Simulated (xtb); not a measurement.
xtb input (GFN1-xTB):

```bash
xtb mol.xyz --gfn 1 --sp --chrg 1 --uhf 1
```
mol.xyz:
```
2

F     -0.00000000    -0.00000000    -1.00770435
Cl     0.00000000     0.00000000     0.53349054
```

Output:

```
-----------------------------------------------------------
     |                   =====================                   |
     |                           x T B                           |
     |                   =====================                   |
     |                         S. Grimme                         |
     |          Mulliken Center for Theoretical Chemistry        |
     |                    University of Bonn                     |
      -----------------------------------------------------------

   xtb is free software: you can redistribute it and/or modify it under
   the terms of the GNU Lesser General Public License as published by
   the Free Software Foundation, either version 3 of the License, or
   (at your option) any later version.

   xtb is distributed in the hope that it will be useful,
   but WITHOUT ANY WARRANTY; without even the implied warranty of
   MERCHANTABILITY or FITNESS FOR A PARTICULAR PURPOSE.  See the
   GNU Lesser General Public License for more details.

   Cite this work as:
   * C. Bannwarth, E. Caldeweyher, S. Ehlert, A. Hansen, P. Pracht,
     J. Seibert, S. Spicher, S. Grimme, WIREs Comput. Mol. Sci., 2020, 11,
     e01493. DOI: 10.1002/wcms.1493

   for GFN2-xTB:
   * C. Bannwarth, S. Ehlert and S. Grimme., J. Chem. Theory Comput., 2019,
     15, 1652-1671. DOI: 10.1021/acs.jctc.8b01176
   for GFN1-xTB:
   * S. Grimme, C. Bannwarth, P. Shushkov, J. Chem. Theory Comput., 2017,
     13, 1989-2009. DOI: 10.1021/acs.jctc.7b00118
   for GFN0-xTB:
   * P. Pracht, E. Caldeweyher, S. Ehlert, S. Grimme, ChemRxiv, 2019, preprint.
     DOI: 10.26434/chemrxiv.8326202.v1
   for GFN-FF:
   * S. Spicher and S. Grimme, Angew. Chem. Int. Ed., 2020, 59, 15665-15673.
     DOI: 10.1002/anie.202004239

   for ALPB and GBSA implicit solvation:
   * S. Ehlert, M. Stahn, S. Spicher, S. Grimme, J. Chem. Theory Comput.,
     2021, 17, 4250-4261. DOI: 10.1021/acs.jctc.1c00471

   for ddCOSMO and CPCM-X implicit solvation:
   * M. Stahn, S. Ehlert, S. Grimme, J. Phys. Chem. A,
     2023, XX, XXXX-XXXX. DOI: 10.1021/acs.jpca.3c04382

   for DFT-D4:
   * E. Caldeweyher, C. Bannwarth and S. Grimme, J. Chem. Phys., 2017,
     147, 034112. DOI: 10.1063/1.4993215
   * E. Caldeweyher, S. Ehlert, A. Hansen, H. Neugebauer, S. Spicher,
     C. Bannwarth and S. Grimme, J. Chem. Phys., 2019, 150, 154122.
     DOI: 10.1063/1.5090222
   * E. Caldeweyher, J.-M. Mewes, S. Ehlert and S. Grimme, Phys. Chem. Chem. Phys.
     2020, 22, 8499-8512. DOI: 10.1039/D0CP00502A

   for sTDA-xTB:
   * S. Grimme and C. Bannwarth, J. Chem. Phys., 2016, 145, 054103.
     DOI: 10.1063/1.4959605

   in the mass-spec context:
   * V. Asgeirsson, C. Bauer and S. Grimme, Chem. Sci., 2017, 8, 4879.
     DOI: 10.1039/c7sc00601b
   * J. Koopman and S. Grimme, ACS Omega 2019, 4, 12, 15120-15133.
     DOI: 10.1021/acsomega.9b02011

   for metadynamics refer to:
   * S. Grimme, J. Chem. Theory Comput., 2019, 155, 2847-2862
     DOI: 10.1021/acs.jctc.9b00143

   for SPH calculations refer to:
   * S. Spicher and S. Grimme, J. Chem. Theory Comput., 2021, 17, 1701-1714
     DOI: 10.1021/acs.jctc.0c01306

   for ONIOM refer to:
   * C. Plett, A. Katbashev, S. Ehlert, S. Grimme, M. Bursch,
     Phys. Chem. Chem. Phys., 2023, 25, 17860-17868. DOI: 10.1039/D3CP02178E

   for DIPRO refer to:
   * J. Kohn, N. Gildemeister, S. Grimme, D. Fazzi, A. Hansen,
     J. Chem. Phys., 2023, just accepted.

   for PTB refer to:
   * S. Grimme, M. Mueller, A. Hansen, J. Chem. Phys., 2023, 158, 124111.
     DOI: 10.1063/5.0137838

   with help from (in alphabetical order)
   P. Atkinson, C. Bannwarth, F. Bohle, G. Brandenburg, E. Caldeweyher
   M. Checinski, S. Dohm, S. Ehlert, S. Ehrlich, I. Gerasimov, C. Hölzer
   A. Katbashev, J. Kohn, J. Koopman, C. Lavigne, S. Lehtola, F. März, M. Müller,
   F. Musil, H. Neugebauer, J. Pisarek, C. Plett, P. Pracht, F. Pultar,
   J. Seibert, P. Shushkov, S. Spicher, M. Stahn, M. Steiner, T. Strunk,
   J. Stückrath, T. Rose, and J. Unsleber

   ID    Z sym.   atoms
    1    9 F      1
    2   17 Cl     2

           -------------------------------------------------
          |                Calculation Setup                |
           -------------------------------------------------

           -------------------------------------------------
          |                 G F N 1 - x T B                 |
           -------------------------------------------------

        Reference                      10.1021/acs.jctc.7b00118
      * Hamiltonian:
        H0-scaling (s, p, d)           1.850000    2.250000    2.000000
        zeta-weighting                 0.000000
      * Dispersion:
        s8                             2.400000
        a1                             0.630000
        a2                             5.000000
        s9                             0.000000
      * Repulsion:
        kExp                           1.500000
        rExp                           1.000000
      * Coulomb:
        alpha                          2.000000
        third order                    atomic
        anisotropic                    false
      * Halogen bond correction:
        rad-scale                      1.300000
        damping                        0.440000

          ...................................................
          :                      SETUP                      :
          :.................................................:
          :  # basis functions                  14          :
          :  # atomic orbitals                  13          :
          :  # shells                            5          :
          :  # electrons                        13          :
          :  # halogen bonds                     0          :
          :  max. iterations                   250          :
          :  Hamiltonian                  GFN1-xTB          :
          :  restarted?                      false          :
          :  GBSA solvation                  false          :
          :  PC potential                    false          :
          :  electronic temp.          300.0000000     K    :
          :  accuracy                    1.0000000          :
          :  -> integral cutoff          0.2500000E+02      :
          :  -> integral neglect         0.1000000E-07      :
          :  -> SCF convergence          0.1000000E-05 Eh   :
          :  -> wf. convergence          0.2000000E-04 e    :
          :  Broyden damping             0.4000000          :
          :  net charge                          1          :
          :  unpaired electrons                  1          :
          ...................................................

 iter      E             dE          RMSdq      gap      omega  full diag
   1     -8.4629977 -0.846300E+01  0.114E+01    3.63       0.0  T
   2     -8.6365200 -0.173522E+00  0.332E+00    3.91       1.0  T
   3     -8.6813770 -0.448570E-01  0.359E+00    4.01       1.0  T
   4     -8.6763937  0.498335E-02  0.277E+00    4.08       1.0  T
   5     -8.7025260 -0.261324E-01  0.526E-01    4.11       1.0  T
   6     -8.7031013 -0.575295E-03  0.260E-01    4.11       1.0  T
   7     -8.7032959 -0.194618E-03  0.357E-02    4.11       2.0  T
   8     -8.7032995 -0.354106E-05  0.976E-03    4.11       7.2  T
   9     -8.7032997 -0.279307E-06  0.153E-03    4.11      46.4  T
  10     -8.7032998 -0.692398E-08  0.583E-06    4.11   12123.2  T
  11     -8.7032998 -0.110134E-12  0.260E-08    4.11  100000.0  T

   *** convergence criteria satisfied after 11 iterations ***

         #    Occupation            Energy/Eh            Energy/eV
      -------------------------------------------------------------
         1        2.0000           -1.3647694             -37.1373
         2        2.0000           -1.2142907             -33.0425
         3        2.0000           -0.9500455             -25.8521
         4        2.0000           -0.9432188             -25.6663
         5        2.0000           -0.9432188             -25.6663
         6        1.5000           -0.8087347             -22.0068
         7        1.5000           -0.8087347             -22.0068 (HOMO)
         8                         -0.6575674             -17.8933 (LUMO)
         9                         -0.4868288             -13.2473
        10                         -0.4868288             -13.2473
        11                         -0.4447904             -12.1034
        12                         -0.4447904             -12.1034
        13                         -0.1526769              -4.1546
      -------------------------------------------------------------
                  HL-Gap            0.1511674 Eh            4.1135 eV
             Fermi-level           -0.7709429 Eh          -20.9784 eV

 SCC (total)                   0 d,  0 h,  0 min,  0.003 sec
 SCC setup                      ...        0 min,  0.000 sec (  2.992%)
 Dispersion                     ...        0 min,  0.000 sec (  1.008%)
 classical contributions        ...        0 min,  0.000 sec (  0.483%)
 integral evaluation            ...        0 min,  0.001 sec ( 22.848%)
 iterations                     ...        0 min,  0.001 sec ( 43.135%)
 molecular gradient             ...        0 min,  0.001 sec ( 23.827%)
 printout                       ...        0 min,  0.000 sec (  5.215%)

         :::::::::::::::::::::::::::::::::::::::::::::::::::::
         ::                     SUMMARY                     ::
         :::::::::::::::::::::::::::::::::::::::::::::::::::::
         :: total energy              -8.699839718355 Eh    ::
         :: gradient norm              0.023273218117 Eh/a0 ::
         :: HOMO-LUMO gap              4.113473122368 eV    ::
         ::.................................................::
         :: SCC energy                -8.703299752916 Eh    ::
         :: -> electrostatic           0.165018050983 Eh    ::
         :: repulsion energy           0.003605659174 Eh    ::
         :: dispersion energy         -0.000145624614 Eh    ::
         :: halogen bond corr.         0.000000000000 Eh    ::
         :: add. restraining           0.000000000000 Eh    ::
         :: total charge               1.000000000000 e     ::
         :::::::::::::::::::::::::::::::::::::::::::::::::::::

           -------------------------------------------------
          |                Property Printout                |
           -------------------------------------------------

    * Orbital Energies and Occupations

         #    Occupation            Energy/Eh            Energy/eV
      -------------------------------------------------------------
         1        2.0000           -1.3647694             -37.1373
         2        2.0000           -1.2142907             -33.0425
         3        2.0000           -0.9500455             -25.8521
         4        2.0000           -0.9432188             -25.6663
         5        2.0000           -0.9432188             -25.6663
         6        1.5000           -0.8087347             -22.0068
         7        1.5000           -0.8087347             -22.0068 (HOMO)
         8                         -0.6575674             -17.8933 (LUMO)
         9                         -0.4868288             -13.2473
        10                         -0.4868288             -13.2473
        11                         -0.4447904             -12.1034
        12                         -0.4447904             -12.1034
        13                         -0.1526769              -4.1546
      -------------------------------------------------------------
                  HL-Gap            0.1511674 Eh            4.1135 eV
             Fermi-level           -0.7709429 Eh          -20.9784 eV

  Mulliken/CM5 charges         n(s)   n(p)   n(d)
     1F     0.04675  0.02535   1.840  5.113  0.000
     2Cl    0.95325  0.97465   1.962  3.952  0.133
Note: The following floating-point exceptions are signalling: IEEE_UNDERFLOW_FLAG IEEE_DENORMAL
normal termination of xtb

Wiberg/Mayer (AO) data.
largest (>0.10) Wiberg bond orders for each atom

 ---------------------------------------------------------------------------
     #   Z sym  total        # sym  WBO       # sym  WBO       # sym  WBO
 ---------------------------------------------------------------------------
     1   9 F    1.305 --     2 Cl   1.305
     2  17 Cl   1.305 --     1 F    1.305
 ---------------------------------------------------------------------------

Topologies differ in total number of bonds
Writing topology from bond orders to xtbtopo.mol

 dipole moment from electron density (au)
     X       Y       Z
   0.0000  -0.0000   0.9223  total (Debye):    2.344

           -------------------------------------------------
          | TOTAL ENERGY               -8.699839718355 Eh   |
          | GRADIENT NORM               0.023273218117 Eh/α |
          | HOMO-LUMO GAP               4.113473122368 eV   |
           -------------------------------------------------

------------------------------------------------------------------------
------------------------------------------------------------------------
 total:
 SCF:
```
